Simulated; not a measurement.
# MgNH+ (doublet): one geometry, many settings, part 2 of 2

Gaussian basis; the settings change from run to run. The steps go on from the part before.

## 7. CCSDT/cc-pVDZ

The input, in.yaml:

```yaml
crystal:
  periodic: [false, false, false]
  atoms:
    - {symbol: N, position_ang: [0.000000, -0.119822, 1.130739]}
    - {symbol: Mg, position_ang: [0.000000, 0.035402, -0.716556]}
    - {symbol: H, position_ang: [0.000000, 0.811440, 1.565553]}
basis:
  gaussian: {orbitals: cc-pVDZ}
total_charge: 1
magnetization: {spin_polarized: true, initial_magnetization: 1}
hamiltonian: {xc: {name: B3LYP}}
correlation: {method: ccsdt, electrons: outside_noble_gas}
scf: {omitted_lower_state_checks: [cluster_reference]}
```

Command:

```sh
> dft run in.yaml --threads 1 --pin off --events-out ev --progress --plain --max-ram 2393MiB
```

Output, cut to the lines that bear on the results:

```text
Functional definition: B3LYP
  name "B3LYP"
  cite "Stephens, Devlin, Chabalowski & Frisch, J. Phys. Chem. 98, 11623 (1994) doi:10.1021/j100096a001"
  cite "Becke, Phys. Rev. A 38, 3098 (1988) doi:10.1103/PhysRevA.38.3098"
  cite "Lee, Yang & Parr, Phys. Rev. B 37, 785 (1988) doi:10.1103/PhysRevB.37.785"
  cite "Vosko, Wilk & Nusair, Can. J. Phys. 58, 1200 (1980) doi:10.1139/p80-159"
[...]
674 factors; integrals over basis functions are off by at most 1.8e-7 eV
[...]
mean field -6941.36046346 eV, -255.0902920090 hartree, gradient 1.0e-6 eV, S^2 0.815479; 4 other end points of the search recorded, 0 dependent functions left out
6 core orbitals not correlated: weight in the atoms' cores, before any rotation towards them, 1.000 or more for the frozen orbitals, at most 0.000 for the correlated occupied ones
reference -6920.26503646 eV, -254.3150493658 hartree; 4, 3 occupied and 27, 28 virtual orbitals, 674 factors
second order -4.51861874 eV of doubles, -0.18488845 eV of singles
cycle   1  -4.66887795 eV  change    3.0e-2 eV  update   9.5e-2
[...]
cycle  27  -5.08238531 eV  change   -5.1e-7 eV  update   4.0e-7
Total energy: -6925.34742177 eV, -254.5018235809 hartree
Checks for a lower state left out: cluster_reference
```

Run time: 15 s. Hardware: 1 thread of AMD EPYC, shared host.

From the report: ⟨S²⟩ of the determinant 0.815 (pure doublet: 0.75); correlation -5.0824 eV; T1 0.023; largest double amplitude 0.11. The orbitals are Kohn-Sham ones, so correlation energy and T1 don't compare with those on Hartree-Fock orbitals.

## 8. CCSD on ROHF/cc-pVDZ

The input, in.yaml:

```yaml
crystal:
  periodic: [false, false, false]
  atoms:
    - {symbol: N, position_ang: [0.000000, -0.119822, 1.130739]}
    - {symbol: Mg, position_ang: [0.000000, 0.035402, -0.716556]}
    - {symbol: H, position_ang: [0.000000, 0.811440, 1.565553]}
basis:
  gaussian: {orbitals: cc-pVDZ}
total_charge: 1
magnetization: {spin_polarized: false, initial_magnetization: 1}
correlation: {method: ccsd, electrons: outside_noble_gas, diis_vectors: 1}
output: {forces: true}
```

The command is unchanged.

Output, cut to the lines that bear on the results:

```text
Functional definition: HF
  name "HF"
  cite "Fock, Z. Phys. 61, 126 (1930) doi:10.1007/BF01340294"
  parent pbe
[...]
344 factors; integrals over basis functions are off by at most 1.2e-3 eV
[...]
mean field -6920.38919361 eV, -254.3196120568 hartree, gradient 5.9e-6 eV, S^2 0.750000; 7 other end points of the search recorded, 0 dependent functions left out
[...]
determinant -6920.38919361 eV, -254.3196120568 hartree, with singles and doubles -6925.21477627 eV, -254.4969489489 hartree
determinant -6919.62488332 eV, -254.2915241717 hartree, with singles and doubles -6924.33802016 eV, -254.4647287560 hartree
determinant -6917.78628225 eV, -254.2239568287 hartree, with singles and doubles -6921.88335745 eV, -254.3745215653 hartree
determinant -6919.66865034 eV, -254.2931325802 hartree, with singles and doubles -6925.21456906 eV, -254.4969413339 hartree
[...]
unrestricted determinant -6920.81308009 eV, -254.3351895976 hartree, S^2 1.4525
6 core orbitals not correlated: weight in the atoms' cores, before any rotation towards them, 1.000 or more for the frozen orbitals, at most 0.000 for the correlated occupied ones
reference -6920.38919361 eV, -254.3196120568 hartree; 4, 3 occupied and 27, 28 virtual orbitals, 344 factors
second order -4.30774543 eV of doubles, -0.06750092 eV of singles
cycle   1  -4.83305295 eV  change   -9.5e-7 eV  update   3.3e-6
[...]
cycle  12  -4.83305224 eV  change    6.6e-8 eV  update   3.4e-7
[...]
Total energy: -6925.22224585 eV, -254.4972234507 hartree
Atom 0 at     0.000000    -0.119822     1.130739 Å, force    -0.000000    -0.439527     1.590061 eV/Å
Atom 1 at     0.000000     0.035402    -0.716556 Å, force     0.000000     0.012379    -2.117971 eV/Å
Atom 2 at     0.000000     0.811440     1.565553 Å, force     0.000000     0.427148     0.527910 eV/Å
Dipole moment:    -0.000000     0.214449    -1.299165 e Å
```

Run time: 14 s. Hardware: 1 thread of AMD EPYC, shared host.

From the report: correlation -4.8331 eV; T1 0.048; largest double amplitude 0.08.

## 9. BCCD on UHF/def2-SVP

The input, in.yaml:

```yaml
crystal:
  periodic: [false, false, false]
  atoms:
    - {symbol: N, position_ang: [0.000000, -0.119822, 1.130739]}
    - {symbol: Mg, position_ang: [0.000000, 0.035402, -0.716556]}
    - {symbol: H, position_ang: [0.000000, 0.811440, 1.565553]}
basis:
  gaussian: {orbitals: def2-SVP}
total_charge: 1
magnetization: {spin_polarized: true, initial_magnetization: 1}
hamiltonian: {pseudopotentials: {relativity: scalar}}
correlation: {method: bccd, electrons: outside_noble_gas, diis_vectors: 4}
```

Launched as before.

Output, cut to the lines that bear on the results:

```text
Functional definition: HF
  name "HF"
  cite "Fock, Z. Phys. 61, 126 (1930) doi:10.1007/BF01340294"
  parent pbe
[...]
341 factors; integrals over basis functions are off by at most 5.4e-4 eV
[...]
mean field -6925.78731451 eV, -254.5179893412 hartree, gradient 2.3e-6 eV, S^2 1.456783; 17 other end points of the search recorded, 0 dependent functions left out
determinant -6925.78731451 eV, -254.5179893412 hartree, with singles and doubles -6930.07975604 eV, -254.6757336576 hartree
determinant -6924.81670600 eV, -254.4823201360 hartree, with singles and doubles -6929.36761935 eV, -254.6495631172 hartree
determinant -6924.23794502 eV, -254.4610510626 hartree, with singles and doubles -6927.96140038 eV, -254.5978855229 hartree
determinant -6923.77755282 eV, -254.4441319612 hartree, with singles and doubles -6928.30090657 eV, -254.6103621453 hartree
[...]
determinant -6924.81670600 eV, -254.4823201360 hartree, with singles and doubles -6929.37137011 eV, -254.6497009548 hartree
determinant -6924.23794502 eV, -254.4610510626 hartree, with singles and doubles -6927.95647430 eV, -254.5977044929 hartree
determinant -6923.77755282 eV, -254.4441319612 hartree, with singles and doubles -6928.30442519 eV, -254.6104914524 hartree
6 core orbitals not correlated: weight in the atoms' cores, before any rotation towards them, 1.000 or more for the frozen orbitals, at most 0.000 for the correlated occupied ones
reference -6925.78731451 eV, -254.5179893412 hartree; 4, 3 occupied and 27, 28 virtual orbitals, 341 factors
second order -3.33082807 eV of doubles, -0.00000000 eV of singles
cycle   1  -4.35026732 eV  change   -8.9e-3 eV  update   1.0e-1
[...]
cycle  18  -4.34719946 eV  change    4.0e-6 eV  update   2.1e-6
WARN: the results are in doubt because among natural orbitals full CI differs from the method by -0.095 eV
Total energy: -6930.13451397 eV, -254.6777459745 hartree
Relativity: scalar
In doubt: among natural orbitals full CI differs from the method by -0.095 eV
```

Wall time 23 s (1 thread of AMD EPYC, shared host).

From the report: ⟨S²⟩ of the determinant 1.457 (pure doublet: 0.75); correlation -4.3472 eV; largest double amplitude 0.08. The determinant is far from a pure spin state, so its energy mixes those of several spin states (harmless only where they are near-degenerate, as at dissociation). The program marks this result as in doubt; its last lines say why.

## 10. CCSD on UHF/def2-SVP

in.yaml, as its differences from that of step 9:

```diff
@@ -10,3 +10,4 @@
 magnetization: {spin_polarized: true, initial_magnetization: 1}
-hamiltonian: {pseudopotentials: {relativity: scalar}}
-correlation: {method: bccd, electrons: outside_noble_gas, diis_vectors: 4}
+hamiltonian: {pseudopotentials: {relativity: none}}
+correlation: {method: ccsd, electrons: valence}
+output: {forces: true}
```

Launched as before.

Output, cut to the lines that bear on the results:

```text
Functional definition: HF
  name "HF"
  cite "Fock, Z. Phys. 61, 126 (1930) doi:10.1007/BF01340294"
  parent pbe
[...]
341 factors; integrals over basis functions are off by at most 5.4e-4 eV
[...]
mean field -6917.39781826 eV, -254.2096810402 hartree, gradient 1.8e-6 eV, S^2 1.453947; 17 other end points of the search recorded, 0 dependent functions left out
determinant -6917.39781826 eV, -254.2096810402 hartree, with singles and doubles -6921.85787103 eV, -254.3735849565 hartree
determinant -6916.44926192 eV, -254.1748222380 hartree, with singles and doubles -6921.16187535 eV, -254.3480075872 hartree
determinant -6915.84850074 eV, -254.1527446718 hartree, with singles and doubles -6919.74111290 eV, -254.2957955300 hartree
determinant -6915.40376383 eV, -254.1364008916 hartree, with singles and doubles -6920.08022243 eV, -254.3082575755 hartree
[...]
determinant -6915.40376383 eV, -254.1364008916 hartree, with singles and doubles -6920.09097649 eV, -254.3086527798 hartree
2 core orbitals not correlated: weight in the atoms' cores, before any rotation towards them, 1.000 or more for the frozen orbitals, at most 0.000 for the correlated occupied ones
reference -6917.39781826 eV, -254.2096810402 hartree; 8, 7 occupied and 27, 28 virtual orbitals, 341 factors
second order -3.50702206 eV of doubles, -0.00000000 eV of singles
cycle   1  -4.51655569 eV  change    9.8e-4 eV  update   8.0e-3
[...]
cycle  15  -4.54463255 eV  change   -1.2e-8 eV  update   5.6e-7
[...]
Total energy: -6921.94245080 eV, -254.3766932059 hartree
Atom 0 at     0.000000    -0.119822     1.130739 Å, force    -0.000000    -0.113656     1.668543 eV/Å
Atom 1 at     0.000000     0.035402    -0.716556 Å, force    -0.000000    -0.072524    -2.279239 eV/Å
Atom 2 at     0.000000     0.811440     1.565553 Å, force    -0.000000     0.186180     0.610695 eV/Å
Dipole moment:    -0.000000     0.229301    -1.329552 e Å
```

Run time: 27 s. Hardware: 1 thread of AMD EPYC, shared host.

From the report: ⟨S²⟩ of the determinant 1.454 (pure doublet: 0.75); correlation -4.5446 eV; T1 0.100; largest double amplitude 0.10. The determinant is far from a pure spin state, so its energy mixes those of several spin states (harmless only where they are near-degenerate, as at dissociation).

## 11. The runs in one table

 † marks a result that the program doubts.

```csv
level,correlated,functions,energy (eV),time
BCCD(T) on UHF/6-31G,all,24,-6922.5361,3.3 s
"NEVPT2(3,5)/6-31G* (excited root 3 of an average)",outside noble gas,36,-6920.8981,6.5 s
"MRCISD+Q(relaxed)(5,6)/STO-3G (mean of several states) †",all,15,-6837.4266,17 s
CCSD on ROHF/def2-SVP,valence,37,-6921.9337,20 s
CCSDT(Q)/def2-mTZVP (on r2SCAN orbitals) †,outside noble gas,36,-6925.4661,41 s
CCSDT/cc-pVDZ (on B3LYP orbitals),outside noble gas,37,-6925.3474,15 s
CCSD on ROHF/cc-pVDZ,outside noble gas,37,-6925.2222,14 s
BCCD on UHF/def2-SVP (relativity set) †,outside noble gas,37,-6930.1345,23 s
CCSD on UHF/def2-SVP,valence,37,-6921.9425,27 s
```

## 12. Summary of results

What follows sums up all 2 parts.

| quantity | value |
| --- | --- |
| runs | 9 |
| quickest | BCCD(T) on UHF/6-31G, 3.3 s |
| slowest | CCSDT(Q)/def2-mTZVP (on r2SCAN orbitals) †, 41 s |

Total energies in different bases, with other cores or another treatment of relativity can't be set against each other. CCSDT(Q)/def2-mTZVP (on r2SCAN orbitals) † took 12 times as long as BCCD(T) on UHF/6-31G; the jobs differ in more than the method.
